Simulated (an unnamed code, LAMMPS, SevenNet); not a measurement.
## Ladder of methods for the lattice parameter a of rhombohedral A7 Bi

Reference value: 4.533 Å (measured, low temperature, no zero-point or thermal correction, hexagonal setting; as tabulated in Arnaud et al. (2016), arXiv:1602.08959).

```tsv
level (code)	value (Å)	difference (%)
MEAM Bi.meam (LAMMPS)	4.591	+1.28
SevenNet-l3i5 (SevenNet)	4.590	+1.26
LDA (unnamed code)	4.492	-0.90
PBE (unnamed code)	4.580	+1.04
PBE+SOC (unnamed code)	4.638	+2.32
PBE-D3(BJ) (unnamed code)	4.533	0.00
PBE-D4 (unnamed code)	4.530	-0.07
rVV10 (unnamed code)	4.617	+1.85
r²SCAN-D4 (unnamed code)	4.521	-0.26
r²SCAN+rVV10 (unnamed code)	4.519	-0.31
HSE06 (unnamed code)	4.513	-0.44
PBE0 (unnamed code)	4.498	-0.77
```

Leaving aside MEAM Bi.meam, which can be fitted to such values or carry a doubt: Nearest, and too close to rank with a margin of 0.33 % (twice that across the reference) picked here for doubts on the reference and the settings, and for temperature and zero-point motion: PBE-D3(BJ) (0.00 %), PBE-D4 (-0.07 %), r²SCAN-D4 (-0.26 %), r²SCAN+rVV10 (-0.31 %). Farthest off: PBE+SOC (+2.32 %). Within 0.5 %: PBE-D3(BJ), PBE-D4, r²SCAN-D4, r²SCAN+rVV10, HSE06. The least costly first-principles kind among them: DFT without exact exchange (PBE-D3(BJ), PBE-D4, r²SCAN-D4, r²SCAN+rVV10).

The reference has no zero-point or thermal correction, while the calculations are for a static lattice, so the differences are not the levels' errors alone. A static lattice is as a rule a little smaller than the measured one.  Density-functional levels without +SOC have no spin–orbit coupling. LDA, PBE, PBE+SOC, HSE06, PBE0: the cell comes from a level without a dispersion term, which matters for the spacing of layers, chains or molecules. Cutoffs and k meshes differ between the levels. The unnamed code's density-functional and Hartree–Fock values are scalar-relativistic unless marked +SOC, with PAW data made under PBE.

Empirical potentials (MEAM Bi.meam) are fitted to chosen data, which need not cover the solid at hand: agreement can be built in, and what lay outside the fit can be far off. Machine-learned potentials (SevenNet-l3i5) are trained on DFT data, which may include these solids.

Differences are worked out from the printed values.

The unnamed code is an electronic-structure program.
